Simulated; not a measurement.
# Si₂H₃ (doublet): one geometry, many settings at a displaced geometry (v2)

What do other methods and options give for Si₂H₃ (doublet) at this geometry, and how long do they take?

Computed with an electronic-structure code, Gaussian basis. Level: the settings change from run to run.

17 further runs of the same task are left out: 1 for a known fault of the program, 7 that didn't finish, 9 set aside as unsound or not needed.

### 1 The system

The geometry is a PBE0/def2-TZVP stationary point (not a proven minimum) with its atoms shifted at random (size 0.100 Å).

5 atoms, charge 0, spin multiplicity 2.

Atoms are counted from 1 here; the program's logs count them from 0.

Bond lengths: Si1–Si2 2.276 Å, Si1–H3 1.478 Å, Si1–H4 1.568 Å, Si2–H5 1.424 Å. Angles: Si2–Si1–H3 129.4°, Si2–Si1–H4 122.7°, H3–Si1–H4 107.3°, Si1–Si2–H5 90.5°.

### 2 CCSD on ROHF/cc-pVDZ

in.yaml reads:

```yaml
crystal:
  periodic: [false, false, false]
  atoms:
    - {symbol: Si, position_ang: [0.081659, 0.022982, 1.085198]}
    - {symbol: Si, position_ang: [-0.083215, -0.069059, -1.182640]}
    - {symbol: H, position_ang: [-0.006595, 1.192046, 1.984620]}
    - {symbol: H, position_ang: [0.076514, -1.259893, 1.986816]}
    - {symbol: H, position_ang: [-0.026545, 1.351727, -1.256304]}
basis:
  gaussian: {orbitals: cc-pVDZ}
magnetization: {spin_polarized: false, initial_magnetization: 1}
hamiltonian: {pseudopotentials: {relativity: none}}
correlation: {method: ccsd, electrons: outside_noble_gas, diis_vectors: 2}
```

The run is started by

```
dft run in.yaml --threads 1 --pin off --events-out ev --progress --plain --max-ram 2393MiB
```

What it wrote (excerpt; [...] marks lines left out):

```text
Functional definition: HF
  name "HF"
  cite "Fock, Z. Phys. 61, 126 (1930) doi:10.1007/BF01340294"
  parent pbe
[...]
498 factors; integrals over basis functions are off by at most 1.3e-3 eV
[...]
mean field -15769.23876572 eV, -579.5088358663 hartree, gradient 1.4e-6 eV, S^2 0.750000; 3 other end points of the search recorded, 0 dependent functions left out
[...]
determinant -15769.23876572 eV, -579.5088358663 hartree, with singles and doubles -15775.13630309 eV, -579.7255663672 hartree
determinant -15768.05593548 eV, -579.4653676566 hartree, with singles and doubles -15774.25592335 eV, -579.6932130084 hartree
determinant -15765.87046386 eV, -579.3850530560 hartree, with singles and doubles -15772.11894909 eV, -579.6146806530 hartree
10 core orbitals not correlated: weight in the atoms' cores, before any rotation towards them, 1.000 or more for the frozen orbitals, at most 0.000 for the correlated occupied ones
reference -15769.23876572 eV, -579.5088358663 hartree; 6, 5 occupied and 35, 36 virtual orbitals, 498 factors
second order -4.70746765 eV of doubles, -0.04092505 eV of singles
cycle   1  -5.89774865 eV  change   -2.1e-4 eV  update   3.1e-3
[...]
cycle  16  -5.89986682 eV  change    2.2e-7 eV  update   1.2e-5
Total energy: -15775.13863254 eV, -579.7256519729 hartree
```

Run time: 3.2 s. Hardware: 1 thread of Arm Neoverse V1, shared host.

From the report: correlation -5.8999 eV; T1 0.024; largest double amplitude 0.06.

### 3 MP2 on ROHF/cc-pVDZ

in.yaml: that of step 2 with these lines changed.

```diff
@@ -11,3 +11,2 @@
 magnetization: {spin_polarized: false, initial_magnetization: 1}
-hamiltonian: {pseudopotentials: {relativity: none}}
-correlation: {method: ccsd, electrons: outside_noble_gas, diis_vectors: 2}
+correlation: {method: mp2, electrons: outside_noble_gas}
```

The command is unchanged.

What it wrote:

```text
Functional definition: HF
  name "HF"
  cite "Fock, Z. Phys. 61, 126 (1930) doi:10.1007/BF01340294"
  parent pbe
  exchange = exact_x
  correlation = 0
498 factors; integrals over basis functions are off by at most 1.3e-3 eV
mean field evaluation 1: about -15768.4797 eV, gradient 1.0e1 eV
mean field evaluation 2: about -15768.5015 eV, gradient 1.0e1 eV
mean field evaluation 4: about -15769.2151 eV, gradient 1.1e0 eV
mean field evaluation 8: about -15769.2361 eV, gradient 2.4e-1 eV
mean field evaluation 16: about -15767.9738 eV, gradient 3.6e0 eV
mean field -15769.23876572 eV, -579.5088358663 hartree, gradient 1.4e-6 eV, S^2 0.750000; 1 other end points of the search recorded, 0 dependent functions left out
mean field evaluation 32: about -15769.3517 eV, gradient 1.0e-1 eV
10 core orbitals not correlated: weight in the atoms' cores, before any rotation towards them, 1.000 or more for the frozen orbitals, at most 0.000 for the correlated occupied ones
reference -15769.23876572 eV, -579.5088358663 hartree; 6, 5 occupied and 35, 36 virtual orbitals, 498 factors
second order -4.70746765 eV of doubles, -0.04092505 eV of singles
Total energy: -15773.98715842 eV, -579.6833360793 hartree
```

It took 1 s on 1 thread of Arm Neoverse V1, shared host.

### 4 MP2 on UHF/cc-pVDZ

in.yaml: that of step 3 with these lines changed.

```diff
@@ -10,3 +10,4 @@
   gaussian: {orbitals: cc-pVDZ}
-magnetization: {spin_polarized: false, initial_magnetization: 1}
-correlation: {method: mp2, electrons: outside_noble_gas}
+magnetization: {spin_polarized: true, initial_magnetization: 1}
+correlation: {method: mp2, electrons: all}
+accuracy: high
```

Launched as before.

What it wrote:

```text
Functional definition: HF
  name "HF"
  cite "Fock, Z. Phys. 61, 126 (1930) doi:10.1007/BF01340294"
  parent pbe
  exchange = exact_x
  correlation = 0
1123 factors; integrals over basis functions are off by at most 3.3e-9 eV
mean field evaluation 1: about -15768.4922 eV, gradient 7.5e0 eV
mean field evaluation 2: about -15768.4990 eV, gradient 7.6e0 eV
mean field evaluation 4: about -15769.2823 eV, gradient 9.1e-1 eV
mean field evaluation 8: about -15769.3315 eV, gradient 2.2e-1 eV
mean field evaluation 16: about -15769.3552 eV, gradient 4.2e-2 eV
mean field evaluation 32: about -15769.3556 eV, gradient 7.2e-7 eV
mean field -15769.35560223 eV, -579.5131295289 hartree, gradient 2.7e-8 eV, S^2 0.907828; 2 other end points of the search recorded, 0 dependent functions left out
reference -15769.35560223 eV, -579.5131295289 hartree; 16, 15 occupied and 35, 36 virtual orbitals, 1123 factors
second order -4.89337932 eV of doubles, -0.00000000 eV of singles
Total energy: -15774.24898156 eV, -579.6929579022 hartree
```

It took 1.5 s on 1 thread of Arm Neoverse V1, shared host.

From the report: ⟨S²⟩ of the determinant 0.908 (pure doublet: 0.75).

### 5 BCCD on UHF/cc-pVDZ

in.yaml: that of step 4 with these lines changed.

```diff
@@ -11,3 +11,3 @@
 magnetization: {spin_polarized: true, initial_magnetization: 1}
-correlation: {method: mp2, electrons: all}
-accuracy: high
+correlation: {method: bccd, electrons: outside_noble_gas}
+output: {forces: true}
```

Same command.

What it wrote (excerpt; [...] marks lines left out):

```text
Functional definition: HF
  name "HF"
  cite "Fock, Z. Phys. 61, 126 (1930) doi:10.1007/BF01340294"
  parent pbe
[...]
498 factors; integrals over basis functions are off by at most 1.3e-3 eV
[...]
mean field -15769.35555241 eV, -579.5131276980 hartree, gradient 2.0e-6 eV, S^2 0.907823; 5 other end points of the search recorded, 0 dependent functions left out
determinant -15769.35555241 eV, -579.5131276980 hartree, with singles and doubles -15775.12976627 eV, -579.7253261436 hartree
determinant -15768.11835293 eV, -579.4676614557 hartree, with singles and doubles -15774.24471603 eV, -579.6928011469 hartree
determinant -15767.00679592 eV, -579.4268124891 hartree, with singles and doubles -15772.50645987 eV, -579.6289214114 hartree
10 core orbitals not correlated: weight in the atoms' cores, before any rotation towards them, 1.000 or more for the frozen orbitals, at most 0.000 for the correlated occupied ones
reference -15769.35555241 eV, -579.5131276980 hartree; 6, 5 occupied and 35, 36 virtual orbitals, 498 factors
second order -4.53682336 eV of doubles, -0.00000000 eV of singles
cycle   1  -5.78488174 eV  change   -1.1e-2 eV  update   1.6e-2
[...]
cycle  20  -5.77737596 eV  change   -1.2e-7 eV  update   2.7e-7
[...]
Total energy: -15775.13292837 eV, -579.7254423484 hartree
Atom 0 at     0.081659     0.022982     1.085198 Å, force     0.006222    -1.146846     0.923840 eV/Å
Atom 1 at    -0.083215    -0.069059    -1.182640 Å, force    -0.121945    -2.118711    -0.412707 eV/Å
Atom 2 at    -0.006595     1.192046     1.984620 Å, force    -0.010151     0.276935     0.217227 eV/Å
Atom 3 at     0.076514    -1.259893     1.986816 Å, force     0.027238     0.911882    -0.646847 eV/Å
Atom 4 at    -0.026545     1.351727    -1.256304 Å, force     0.098637     2.076740    -0.081513 eV/Å
Dipole moment:     0.025595     0.102031     0.167918 e Å
```

Wall time 8.5 s (1 thread of Arm Neoverse V1, shared host).

From the report: ⟨S²⟩ of the determinant 0.908 (pure doublet: 0.75); correlation -5.7774 eV; largest double amplitude 0.06.

### 6 CCSD(T) on ROHF/6-31++G**

in.yaml: that of step 5 with these lines changed.

```diff
@@ -9,5 +9,5 @@
 basis:
-  gaussian: {orbitals: cc-pVDZ}
-magnetization: {spin_polarized: true, initial_magnetization: 1}
-correlation: {method: bccd, electrons: outside_noble_gas}
-output: {forces: true}
+  gaussian: {orbitals: "6-31++G**", fitting: {mean_field: def2-universal-jkfit}}
+magnetization: {spin_polarized: false, initial_magnetization: 1}
+correlation: {method: ccsd_t, electrons: outside_noble_gas}
+scf: {lower_state_search: full}
```

Launched as before.

What it wrote (excerpt; [...] marks lines left out):

```text
Functional definition: HF
  name "HF"
  cite "Fock, Z. Phys. 61, 126 (1930) doi:10.1007/BF01340294"
  parent pbe
[...]
310 factors; integrals over basis functions are off by at most 3.7e-1 eV
[...]
mean field -15768.39323002 eV, -579.4777630023 hartree, gradient 7.3e-6 eV, S^2 0.750000; 8 other end points of the search recorded, 0 dependent functions left out
determinant -15768.39323002 eV, -579.4777630023 hartree, with singles and doubles -15773.90474359 eV, -579.6803073901 hartree
determinant -15767.20041243 eV, -579.4339277643 hartree, with singles and doubles -15773.05255098 eV, -579.6489898896 hartree
determinant -15765.13533672 eV, -579.3580376318 hartree, with singles and doubles -15770.95272466 eV, -579.5718226954 hartree
10 core orbitals not correlated: weight in the atoms' cores, before any rotation towards them, 1.000 or more for the frozen orbitals, at most 0.000 for the correlated occupied ones
reference -15768.39323002 eV, -579.4777630023 hartree; 6, 5 occupied and 48, 49 virtual orbitals, 310 factors
second order -4.40890428 eV of doubles, -0.03686015 eV of singles
cycle   1  -5.49121138 eV  change   -1.0e-1 eV  update   1.7e-2
[...]
cycle  12  -5.50244856 eV  change   -3.8e-6 eV  update   8.2e-6
perturbative correction -0.17577770 eV, -0.0064597112 hartree
Total energy: -15774.07145627 eV, -579.6864339684 hartree
```

Wall time 4.8 s (1 thread of Arm Neoverse V1, shared host).

From the report: correlation -5.6782 eV; T1 0.026; largest double amplitude 0.05.

### 7 HF/cc-pVDZ

in.yaml: that of step 6 with these lines changed.

```diff
@@ -9,5 +9,6 @@
 basis:
-  gaussian: {orbitals: "6-31++G**", fitting: {mean_field: def2-universal-jkfit}}
+  gaussian: {orbitals: cc-pVDZ}
 magnetization: {spin_polarized: false, initial_magnetization: 1}
-correlation: {method: ccsd_t, electrons: outside_noble_gas}
-scf: {lower_state_search: full}
+hamiltonian: {xc: hf}
+accuracy: high
+output: {orbitals: {seedname: orbitals}}
```

Launched as before.

What it wrote:

```text
Functional definition: HF
  name "HF"
  cite "Fock, Z. Phys. 61, 126 (1930) doi:10.1007/BF01340294"
  parent pbe
  exchange = exact_x
  correlation = 0
1123 factors; integrals over basis functions are off by at most 3.3e-9 eV
mean field evaluation 1: about -15768.4958 eV, gradient 1.0e1 eV
mean field evaluation 2: about -15768.5019 eV, gradient 1.0e1 eV
mean field evaluation 4: about -15769.2155 eV, gradient 1.1e0 eV
mean field evaluation 8: about -15769.2388 eV, gradient 1.2e-2 eV
mean field evaluation 16: about -15720.4674 eV, gradient 4.3e1 eV
mean field -15769.23881358 eV, -579.5088376252 hartree, gradient 2.8e-8 eV, S^2 0.750000; 0 other end points of the search recorded, 0 dependent functions left out
reference -15769.23881358 eV, -579.5088376252 hartree; 16, 15 occupied and 35, 36 virtual orbitals, 1123 factors
Total energy: -15769.23881358 eV, -579.5088376252 hartree
```

Wall time 1.1 s (1 thread of Arm Neoverse V1, shared host).

### 8 MP2 on UHF/def2-SVP

in.yaml: that of step 7 with these lines changed.

```diff
@@ -9,6 +9,4 @@
 basis:
-  gaussian: {orbitals: cc-pVDZ}
-magnetization: {spin_polarized: false, initial_magnetization: 1}
-hamiltonian: {xc: hf}
-accuracy: high
-output: {orbitals: {seedname: orbitals}}
+  gaussian: {orbitals: def2-SVP}
+magnetization: {spin_polarized: true, initial_magnetization: 1}
+correlation: {method: mp2, electrons: outside_noble_gas}
```

Launched as before.

What it wrote:

```text
Functional definition: HF
  name "HF"
  cite "Fock, Z. Phys. 61, 126 (1930) doi:10.1007/BF01340294"
  parent pbe
  exchange = exact_x
  correlation = 0
491 factors; integrals over basis functions are off by at most 1.2e-3 eV
mean field evaluation 1: about -15763.4430 eV, gradient 7.6e0 eV
mean field evaluation 2: about -15763.4434 eV, gradient 7.6e0 eV
mean field evaluation 4: about -15764.2034 eV, gradient 9.4e-1 eV
mean field evaluation 8: about -15764.2606 eV, gradient 1.8e-1 eV
mean field evaluation 16: about -15764.2817 eV, gradient 2.4e-5 eV
mean field -15764.28166156 eV, -579.3266656486 hartree, gradient 1.9e-6 eV, S^2 0.913002; 2 other end points of the search recorded, 0 dependent functions left out
10 core orbitals not correlated: weight in the atoms' cores, before any rotation towards them, 1.000 or more for the frozen orbitals, at most 0.000 for the correlated occupied ones
reference -15764.28166156 eV, -579.3266656486 hartree; 6, 5 occupied and 35, 36 virtual orbitals, 491 factors
second order -4.48688305 eV of doubles, -0.00000000 eV of singles
Total energy: -15768.76854461 eV, -579.4915555594 hartree
```

Run time: 0.69 s. Hardware: 1 thread of Arm Neoverse V1, shared host.

From the report: ⟨S²⟩ of the determinant 0.913 (pure doublet: 0.75).

### 9 MP2 on ROHF/6-31G

in.yaml: that of step 8 with these lines changed.

```diff
@@ -9,4 +9,4 @@
 basis:
-  gaussian: {orbitals: def2-SVP}
-magnetization: {spin_polarized: true, initial_magnetization: 1}
-correlation: {method: mp2, electrons: outside_noble_gas}
+  gaussian: {orbitals: 6-31G, point_charges: [{charge: 0.50, position_ang: [2.849, 0.413, -0.895]}]}
+magnetization: {spin_polarized: false, initial_magnetization: 1}
+correlation: {method: mp2, electrons: all}
```

The command is unchanged.

What it wrote:

```text
Functional definition: HF
  name "HF"
  cite "Fock, Z. Phys. 61, 126 (1930) doi:10.1007/BF01340294"
  parent pbe
  exchange = exact_x
  correlation = 0
376 factors; integrals over basis functions are off by at most 2.1e-4 eV
mean field evaluation 1: about -15765.9256 eV, gradient 8.5e0 eV
mean field evaluation 2: about -15765.9273 eV, gradient 8.5e0 eV
mean field evaluation 4: about -15766.4227 eV, gradient 9.6e-1 eV
mean field evaluation 8: about -15766.4469 eV, gradient 1.9e-2 eV
mean field evaluation 16: about -15766.2436 eV, gradient 2.9e0 eV
mean field -15766.44694627 eV, -579.4062383938 hartree, gradient 2.0e-6 eV, S^2 0.750000; 4 other end points of the search recorded, 0 dependent functions left out
mean field evaluation 32: about -15765.9204 eV, gradient 6.3e0 eV
mean field evaluation 64: about -15765.9152 eV, gradient 1.4e0 eV
reference -15766.44694627 eV, -579.4062383938 hartree; 16, 15 occupied and 16, 17 virtual orbitals, 376 factors
second order -2.65954541 eV of doubles, -0.01998484 eV of singles
Total energy: -15769.12647651 eV, -579.5047093141 hartree
```

Wall time 0.78 s (1 thread of Arm Neoverse V1, shared host).

### 10 BCCD on ROHF/cc-pVDZ

in.yaml: that of step 9 with these lines changed.

```diff
@@ -9,4 +9,5 @@
 basis:
-  gaussian: {orbitals: 6-31G, point_charges: [{charge: 0.50, position_ang: [2.849, 0.413, -0.895]}]}
+  gaussian: {orbitals: cc-pVDZ}
 magnetization: {spin_polarized: false, initial_magnetization: 1}
-correlation: {method: mp2, electrons: all}
+hamiltonian: {pseudopotentials: {relativity: none}}
+correlation: {method: bccd, electrons: valence, diis_vectors: 2}
```

Launched as before.

What it wrote (excerpt; [...] marks lines left out):

```text
Functional definition: HF
  name "HF"
  cite "Fock, Z. Phys. 61, 126 (1930) doi:10.1007/BF01340294"
  parent pbe
[...]
498 factors; integrals over basis functions are off by at most 1.3e-3 eV
[...]
mean field -15769.23876572 eV, -579.5088358663 hartree, gradient 1.4e-6 eV, S^2 0.750000; 3 other end points of the search recorded, 0 dependent functions left out
[...]
determinant -15769.23876572 eV, -579.5088358663 hartree, with singles and doubles -15775.13630309 eV, -579.7255663672 hartree
determinant -15768.05593548 eV, -579.4653676566 hartree, with singles and doubles -15774.25592335 eV, -579.6932130084 hartree
determinant -15765.87046386 eV, -579.3850530560 hartree, with singles and doubles -15772.11894909 eV, -579.6146806530 hartree
10 core orbitals not correlated: weight in the atoms' cores, before any rotation towards them, 1.000 or more for the frozen orbitals, at most 0.000 for the correlated occupied ones
reference -15769.23876572 eV, -579.5088358663 hartree; 6, 5 occupied and 35, 36 virtual orbitals, 498 factors
second order -4.70746765 eV of doubles, -0.04092505 eV of singles
cycle   1  -5.89567968 eV  change    1.9e-3 eV  update   5.4e-3
[...]
cycle  20  -5.89420427 eV  change    1.3e-8 eV  update   1.2e-5
Total energy: -15775.13296999 eV, -579.7254438779 hartree
```

Run time: 4 s. Hardware: 1 thread of Arm Neoverse V1, shared host.

From the report: correlation -5.8942 eV; largest double amplitude 0.06.

### 11 All runs side by side


```csv
level,correlated,functions,energy (eV),from UCCSDT(Q) (meV),time
CCSD on ROHF/cc-pVDZ,outside noble gas,51,-15775.1386,,3.2 s
MP2 on ROHF/cc-pVDZ,outside noble gas,51,-15773.9872,1390.5,1 s
MP2 on UHF/cc-pVDZ,all,51,-15774.2490,,1.5 s
BCCD on UHF/cc-pVDZ,outside noble gas,51,-15775.1329,244.7,8.5 s
CCSD(T) on ROHF/6-31++G**,outside noble gas,64,-15774.0715,,4.8 s
HF/cc-pVDZ,,51,-15769.2388,6138.9,1.1 s
MP2 on UHF/def2-SVP,outside noble gas,51,-15768.7685,,0.69 s
MP2 on ROHF/6-31G (beside a point charge),all,32,-15769.1265,,0.78 s
BCCD on ROHF/cc-pVDZ,valence,51,-15775.1330,,4 s
```

### 12 Summary of results

| quantity | value |
| --- | --- |
| runs | 9 |
| quickest | MP2 on UHF/def2-SVP, 0.69 s |
| slowest | BCCD on UHF/cc-pVDZ, 8.5 s |

What this shows: Total energies in different bases, with other cores or another treatment of relativity can't be set against each other. BCCD on UHF/cc-pVDZ took 12 times as long as MP2 on UHF/def2-SVP; the jobs differ in more than the method. Among the correlated runs with a miss given, it spans +245 to +1391 meV. Hartree-Fock, CASSCF and CASCI lack dynamic correlation by design.
